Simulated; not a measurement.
**CO (quintet): one geometry, many settings**

Aim: run CO (quintet) at one geometry under a spread of methods and options, and see what each costs and gives.

Program: an electronic-structure code, Gaussian basis. Level of theory: the settings change from run to run. These are calculated values, not measurements.

10 further runs of the same task are left out: 4 that didn't finish, 6 set aside as unsound or not needed. Runs told in other sessions of the task aren't counted.

### 1 The system

The geometry is a PBE0/def2-TZVP stationary point (not a proven minimum) of the parent state, kept for this charge and spin.

2 atoms, charge 0, spin multiplicity 5.

Atoms are counted from 1 here; the program's logs count them from 0.

Bond lengths: O1–C2 1.196 Å.

### 2 BCCD on UHF/6-31G

Contents of in.yaml:

```yaml
crystal:
  periodic: [false, false, false]
  atoms:
    - {symbol: O, position_ang: [0.000000, 0.000000, 0.000000]}
    - {symbol: C, position_ang: [0.000000, 0.000000, 1.195530]}
basis:
  gaussian: {orbitals: 6-31G}
magnetization: {spin_polarized: true, initial_magnetization: 4}
correlation: {method: bccd, electrons: valence}
```

Command:

```bash
dft run in.yaml --threads 1 --pin off --events-out ev --progress --plain --max-ram 2393MiB
```

What it wrote:

```text
Functional definition: HF
  name "HF"
  cite "Fock, Z. Phys. 61, 126 (1930) doi:10.1007/BF01340294"
  parent pbe
  exchange = exact_x
  correlation = 0
205 factors; integrals over basis functions are off by at most 1.1e-4 eV
mean field evaluation 1: about -3055.0283 eV, gradient 1.4e1 eV
mean field evaluation 2: about -3055.0499 eV, gradient 1.4e1 eV
mean field evaluation 4: about -3057.3497 eV, gradient 3.8e0 eV
mean field evaluation 8: about -3057.6410 eV, gradient 8.1e-2 eV
mean field evaluation 16: about -3057.5864 eV, gradient 1.5e0 eV
mean field evaluation 32: about -3057.3143 eV, gradient 6.8e0 eV
mean field evaluation 64: about -3057.6410 eV, gradient 1.5e-3 eV
mean field -3057.64104010 eV, -112.3662356803 hartree, gradient 7.7e-6 eV, S^2 6.008331; 3 other end points of the search recorded, 0 dependent functions left out
determinant -3057.64104010 eV, -112.3662356803 hartree, with singles and doubles -3060.67926218 eV, -112.4778882822 hartree
determinant -3054.27296518 eV, -112.2424612098 hartree, with singles and doubles -3057.41723527 eV, -112.3580110044 hartree
2 core orbitals not correlated: weight in the atoms' cores, before any rotation towards them, 1.000 or more for the frozen orbitals, at most 0.000 for the correlated occupied ones
reference -3057.64104010 eV, -112.3662356803 hartree; 7, 3 occupied and 9, 13 virtual orbitals, 205 factors
second order -2.66576590 eV of doubles, -0.00000000 eV of singles
cycle   1  -3.03316631 eV  change    5.1e-3 eV  update   4.7e-3
cycle   2  -3.03117537 eV  change    2.0e-3 eV  update   9.6e-4
cycle   3  -3.03093444 eV  change    2.4e-4 eV  update   2.1e-4
cycle   4  -3.03088045 eV  change    5.4e-5 eV  update   6.9e-5
cycle   5  -3.03089655 eV  change   -1.6e-5 eV  update   2.6e-5
cycle   6  -3.03089858 eV  change   -2.0e-6 eV  update   9.1e-6
cycle   7  -3.03089811 eV  change    4.7e-7 eV  update   2.2e-6
Total energy: -3060.67193821 eV, -112.4776191313 hartree
```

Wall time 0.39 s (1 thread of Arm Neoverse V1, shared host).

From the report: ⟨S²⟩ of the determinant 6.008 (pure quintet: 6.00); correlation -3.0309 eV; largest double amplitude 0.04.

### 3 HF (ROHF)/6-31G

Contents of in.yaml:

```yaml
crystal:
  periodic: [false, false, false]
  atoms:
    - {symbol: O, position_ang: [0.000000, 0.000000, 0.000000]}
    - {symbol: C, position_ang: [0.000000, 0.000000, 1.195530]}
basis:
  gaussian: {orbitals: 6-31G}
magnetization: {spin_polarized: false, initial_magnetization: 4}
hamiltonian: {xc: hf, pseudopotentials: {relativity: scalar}}
output: {forces: true, orbitals: {seedname: orbitals}}
```

The command is unchanged.

What it wrote:

```text
Functional definition: HF
  name "HF"
  cite "Fock, Z. Phys. 61, 126 (1930) doi:10.1007/BF01340294"
  parent pbe
  exchange = exact_x
  correlation = 0
205 factors; integrals over basis functions are off by at most 1.1e-4 eV
mean field evaluation 1: about -3057.1446 eV, gradient 1.5e1 eV
mean field evaluation 2: about -3057.1566 eV, gradient 1.5e1 eV
mean field evaluation 4: about -3059.1854 eV, gradient 2.4e0 eV
mean field evaluation 8: about -3059.2498 eV, gradient 1.8e-4 eV
mean field evaluation 16: about -3059.2498 eV, gradient 2.9e-5 eV
mean field -3059.24981722 eV, -112.4253571490 hartree, gradient 2.9e-5 eV, S^2 6.000000; 0 other end points of the search recorded, 0 dependent functions left out
the calculation of the forces begins
reference -3059.24981722 eV, -112.4253571490 hartree; 9, 5 occupied and 9, 13 virtual orbitals, 205 factors
Total energy: -3059.24981722 eV, -112.4253571490 hartree
Relativity: scalar
Atom 0 at     0.000000     0.000000     0.000000 Å, force     0.000000     0.000000   -18.515453 eV/Å
Atom 1 at     0.000000     0.000000     1.195530 Å, force    -0.000000    -0.000000    18.515453 eV/Å
Dipole moment:     0.000000    -0.000000     0.208936 e Å
```

Wall time 0.12 s (1 thread of Arm Neoverse V1, shared host).

### 4 CCSD on ROHF/6-31G

Contents of in.yaml:

```yaml
crystal:
  periodic: [false, false, false]
  atoms:
    - {symbol: O, position_ang: [0.000000, 0.000000, 0.000000]}
    - {symbol: C, position_ang: [0.000000, 0.000000, 1.195530]}
basis:
  gaussian: {orbitals: 6-31G, fitting: {mean_field: def2-universal-jkfit}}
magnetization: {spin_polarized: false, initial_magnetization: 4}
correlation: {method: ccsd, electrons: outside_noble_gas}
```

Launched as before.

What it wrote:

```text
Functional definition: HF
  name "HF"
  cite "Fock, Z. Phys. 61, 126 (1930) doi:10.1007/BF01340294"
  parent pbe
  exchange = exact_x
  correlation = 0
152 factors; integrals over basis functions are off by at most 4.1e-3 eV
mean field evaluation 1: about -3055.4392 eV, gradient 1.5e1 eV
mean field evaluation 2: about -3057.1734 eV, gradient 1.0e1 eV
mean field evaluation 4: about -3057.5271 eV, gradient 9.4e-1 eV
mean field evaluation 8: about -3055.4390 eV, gradient 1.5e1 eV
mean field evaluation 16: about -3057.5301 eV, gradient 2.7e-6 eV
mean field evaluation 32: about -3054.0390 eV, gradient 4.4e-3 eV
mean field -3057.53014390 eV, -112.3621603201 hartree, gradient 1.7e-6 eV, S^2 6.000000; 3 other end points of the search recorded, 0 dependent functions left out
mean field evaluation 64: about -3057.6379 eV, gradient 5.0e-1 eV
determinant -3057.53014390 eV, -112.3621603201 hartree, with singles and doubles -3060.67527391 eV, -112.4777417158 hartree
determinant -3054.03902180 eV, -112.2338639491 hartree, with singles and doubles -3057.41040174 eV, -112.3577598766 hartree
2 core orbitals not correlated: weight in the atoms' cores, before any rotation towards them, 1.000 or more for the frozen orbitals, at most 0.000 for the correlated occupied ones
reference -3057.53014390 eV, -112.3621603201 hartree; 7, 3 occupied and 9, 13 virtual orbitals, 152 factors
second order -2.69296264 eV of doubles, -0.06500779 eV of singles
cycle   1  -3.14517177 eV  change   -4.2e-5 eV  update   1.6e-4
cycle   2  -3.14519635 eV  change   -2.5e-5 eV  update   9.6e-5
cycle   3  -3.14517911 eV  change    1.7e-5 eV  update   2.0e-5
cycle   4  -3.14518485 eV  change   -5.7e-6 eV  update   8.0e-6
cycle   5  -3.14519310 eV  change   -8.3e-6 eV  update   1.7e-6
Total energy: -3060.67533701 eV, -112.4777440348 hartree
```

It took 0.3 s on 1 thread of Arm Neoverse V1, shared host.

From the report: correlation -3.1452 eV; T1 0.018; largest double amplitude 0.04.

### 5 MP2 on ROHF/6-31G

Contents of in.yaml:

```yaml
crystal:
  periodic: [false, false, false]
  atoms:
    - {symbol: O, position_ang: [0.000000, 0.000000, 0.000000]}
    - {symbol: C, position_ang: [0.000000, 0.000000, 1.195530]}
basis:
  gaussian: {orbitals: 6-31G}
magnetization: {spin_polarized: false, initial_magnetization: 4}
correlation: {method: mp2, electrons: all}
scf: {lower_state_search: off}
output: {forces: true}
```

The command is unchanged.

What it wrote:

```text
Functional definition: HF
  name "HF"
  cite "Fock, Z. Phys. 61, 126 (1930) doi:10.1007/BF01340294"
  parent pbe
  exchange = exact_x
  correlation = 0
these checks for a lower state are left out or cut short: starts, cluster_reference, orbital_swaps, neighbouring_geometries, increment
205 factors; integrals over basis functions are off by at most 1.1e-4 eV
mean field evaluation 1: about -3055.4257 eV, gradient 1.5e1 eV
mean field evaluation 2: about -3055.4377 eV, gradient 1.5e1 eV
mean field evaluation 4: about -3057.4679 eV, gradient 2.4e0 eV
mean field evaluation 8: about -3057.5319 eV, gradient 1.7e-4 eV
mean field -3057.53186313 eV, -112.3622235005 hartree, gradient 2.8e-6 eV, S^2 6.000000; 0 other end points of the search recorded, 0 dependent functions left out
reference -3057.53186313 eV, -112.3622235005 hartree; 9, 5 occupied and 9, 13 virtual orbitals, 205 factors
second order -2.74559894 eV of doubles, -0.06636039 eV of singles
the calculation of the forces begins
mean field evaluation 16: about -3057.5319 eV, gradient 2.8e-6 eV
Total energy: -3060.34382246 eV, -112.4655610997 hartree
Atom 0 at     0.000000     0.000000     0.000000 Å, force    -0.000000     0.000000   -19.889617 eV/Å
Atom 1 at     0.000000     0.000000     1.195530 Å, force     0.000000    -0.000000    19.889617 eV/Å
Dipole moment:     0.000000    -0.000000     0.159195 e Å
Checks for a lower state left out: starts, cluster_reference, orbital_swaps, neighbouring_geometries, increment
```

It took 0.12 s on 1 thread of Arm Neoverse V1, shared host.

### 6 CCSDT on UHF/cc-pVDZ

Contents of in.yaml:

```yaml
crystal:
  periodic: [false, false, false]
  atoms:
    - {symbol: O, position_ang: [0.000000, 0.000000, 0.000000]}
    - {symbol: C, position_ang: [0.000000, 0.000000, 1.195530]}
basis:
  gaussian: {orbitals: cc-pVDZ}
magnetization: {spin_polarized: true, initial_magnetization: 4}
correlation: {method: ccsdt, electrons: outside_noble_gas}
accuracy: high
scf: {omitted_lower_state_checks: [cluster_reference]}
```

Same command.

What it wrote:

```text
Functional definition: HF
  name "HF"
  cite "Fock, Z. Phys. 61, 126 (1930) doi:10.1007/BF01340294"
  parent pbe
  exchange = exact_x
  correlation = 0
these checks for a lower state are left out or cut short: cluster_reference
516 factors; integrals over basis functions are off by at most 3.1e-9 eV
mean field evaluation 1: about -3056.2111 eV, gradient 1.5e1 eV
mean field evaluation 2: about -3056.2152 eV, gradient 1.5e1 eV
mean field evaluation 4: about -3058.7373 eV, gradient 4.3e0 eV
mean field evaluation 8: about -3059.0932 eV, gradient 1.2e-1 eV
mean field evaluation 16: about -3059.0894 eV, gradient 7.8e-1 eV
mean field -3059.09334934 eV, -112.4196070603 hartree, gradient 2.0e-8 eV, S^2 6.010224; 2 other end points of the search recorded, 0 dependent functions left out
2 core orbitals not correlated: weight in the atoms' cores, before any rotation towards them, 1.000 or more for the frozen orbitals, at most 0.000 for the correlated occupied ones
reference -3059.09334934 eV, -112.4196070603 hartree; 7, 3 occupied and 19, 23 virtual orbitals, 516 factors
second order -4.81945524 eV of doubles, -0.00000000 eV of singles
cycle   1  -5.21513243 eV  change   -4.0e-1 eV  update   4.9e-2
cycle   2  -5.42535970 eV  change   -2.1e-1 eV  update   2.0e-2
cycle   3  -5.49419625 eV  change   -6.9e-2 eV  update   1.3e-2
cycle   4  -5.48764725 eV  change    6.5e-3 eV  update   5.3e-3
cycle   5  -5.48724952 eV  change    4.0e-4 eV  update   2.2e-3
cycle   6  -5.48886619 eV  change   -1.6e-3 eV  update   7.7e-4
cycle   7  -5.48869503 eV  change    1.7e-4 eV  update   3.3e-4
cycle   8  -5.48871759 eV  change   -2.3e-5 eV  update   1.3e-4
cycle   9  -5.48873523 eV  change   -1.8e-5 eV  update   3.6e-5
cycle  10  -5.48872097 eV  change    1.4e-5 eV  update   1.4e-5
cycle  11  -5.48873532 eV  change   -1.4e-5 eV  update   4.8e-6
cycle  12  -5.48873512 eV  change    2.0e-7 eV  update   1.7e-6
cycle  13  -5.48873489 eV  change    2.3e-7 eV  update   6.5e-7
cycle  14  -5.48873476 eV  change    1.3e-7 eV  update   2.9e-7
cycle  15  -5.48873468 eV  change    7.4e-8 eV  update   1.3e-7
cycle  16  -5.48873466 eV  change    2.5e-8 eV  update   6.5e-8
cycle  17  -5.48873467 eV  change   -5.9e-9 eV  update   2.7e-8
cycle  18  -5.48873467 eV  change   -6.9e-9 eV  update   1.3e-8
cycle  19  -5.48873468 eV  change   -3.3e-9 eV  update   1.3e-8
cycle  20  -5.48873467 eV  change    1.5e-9 eV  update   4.0e-9
cycle  21  -5.48873467 eV  change    1.1e-9 eV  update   1.6e-9
cycle  22  -5.48873467 eV  change   4.6e-10 eV  update  6.1e-10
Total energy: -3064.58208401 eV, -112.6213143391 hartree
Checks for a lower state left out: cluster_reference
```

It took 2.8 s on 1 thread of Arm Neoverse V1, shared host.

From the report: ⟨S²⟩ of the determinant 6.010 (pure quintet: 6.00); correlation -5.4887 eV; T1 0.016; largest double amplitude 0.04.

### 7 All runs side by side

Where basis and cores are those of an earlier FCI/6-31G run (-3060.7220 eV), and the records show the same count of frozen orbitals and kind of state, the miss against it is given; a blank cell means that this couldn't be shown.

```csv
level,correlated,functions,energy (eV),from FCI (meV),time
BCCD on UHF/6-31G,valence,18,-3060.6719,50.0,0.39 s
HF (ROHF)/6-31G (relativity set),,18,-3059.2498,,0.12 s
CCSD on ROHF/6-31G,outside noble gas,18,-3060.6753,46.6,0.3 s
MP2 on ROHF/6-31G,all,18,-3060.3438,,0.12 s
CCSDT on UHF/cc-pVDZ,outside noble gas,28,-3064.5821,,2.8 s
```

### 8 Summary of results

```
quantity                                     value
    runs                                         5
quickest  HF (ROHF)/6-31G (relativity set), 0.12 s
 slowest               CCSDT on UHF/cc-pVDZ, 2.8 s
```

**Reading.** Total energies in different bases, with other cores or another treatment of relativity can't be set against each other. CCSDT on UHF/cc-pVDZ took 24 times as long as HF (ROHF)/6-31G (relativity set); the jobs differ in more than the method. Among the correlated runs with a miss given, it spans +47 to +50 meV.
